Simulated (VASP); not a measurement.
# Bulk modulus of bcc metals: measurement against PBE

Computed values from VASP (plane waves, PAW); cells keep the symmetry of their structure type. Static lattice, from a third-order Birch-Murnaghan fit over five volumes at each level.

Here x stands for PBE B0 and y for measured B0.

```csv
solid,PBE B0 (GPa),measured B0 (GPa),cut-off (eV),basis of the measured value
Cs,2.0,2.1,520,"0 K, zero-point corrected"
K,3.6,3.8,520,"0 K, zero-point corrected"
Na,7.8,7.9,520,"0 K, zero-point corrected"
Ba,8.6,9.3,520,"0 K, zero-point corrected"
Li,13.8,13.8,520,"0 K, zero-point corrected"
Nb,173.4,173.2,520,"0 K, zero-point corrected"
Ta,194.6,198.0,520,"0 K, zero-point corrected"
Mo,261.2,264.7,520,"0 K, zero-point corrected"
W,301.9,?,520,"0 K, zero-point corrected"
```

### Question
Using a straight line, estimate the missing y at x = 301.9 from the other rows, showing the fit.

### Answer
With u = x - 83, the rows have u = -81.00, -79.40, -75.20, -74.40, -69.20, 90.40, 111.60, 178.20. Means: u 0.12500, y 84.10. About the means, the sum of products is 82127 and the sum of squares of u is 81226; the slope is their ratio. Least squares gives y = 83.97 + 1.01109·u. Residuals (row less fit): 0.03, 0.11, -0.04, 0.56, -0.20, -2.17, 1.19, 0.55; standard error 1.07 (degrees of freedom: 6). The slope is 1.01 with a standard error of 0.0037. Before the fit, PBE less measured has mean -0.97, mean absolute 1.03 and median absolute 0.20 GPa over these 8 rows. At the withheld row, u = 218.90, so y = 83.97 + 1.01109 × 218.90 = 305.30 GPa. The measured value is 312.3 GPa, 7.00 GPa above the prediction (2.3 % of the range of y in the table). The row lies outside the fitted rows, so this is an extrapolation. From the scatter of the fitted rows alone, a prediction at this place has a standard error of 1.40 GPa, so the miss is 5.0 times that.

Plain PBE misses this row by -10.4 GPa. The rows are a random draw of 9 from the 9 solids that have both values on this basis (zero-point corrected by the source), of 10 computed in this series. Not drawn: V to Ni and open 4f shells, rows kept for tests, unfit runs, cells that left their space group, values derived or compiled from fits, values whose temperature is given only as extrapolated, encyclopaedia, home-page and unnamed sources, sources from 2025 on. Measured values as quoted by these papers, many of them computational: Cs H. Levämäki et al., Physical Review B (2014), arXiv:1402.3671; K H. Levämäki et al., Physical Review B (2014), arXiv:1402.3671; Na Daniel Mejia-Rodriguez et al., Physical Review B (2018), arXiv:1807.09216; Ba H. Levämäki et al., Physical Review B (2014), arXiv:1402.3671; Li H. Levämäki et al., Physical Review B (2014), arXiv:1402.3671; Nb Daniel Mejia-Rodriguez et al., Physical Review B (2018), arXiv:1807.09216; Ta H. Levämäki et al., Physical Review B (2014), arXiv:1402.3671; Mo Vázquez-Parga, Fernández-Martínez, Viñes, J. Chem. Theory Comput. (2023), doi:10.1021/acs.jctc.3c00612, Supporting …; W Vázquez-Parga, Fernández-Martínez, Viñes, J. Chem. Theory Comput. (2023), doi:10.1021/acs.jctc.3c00612, Supporting ….
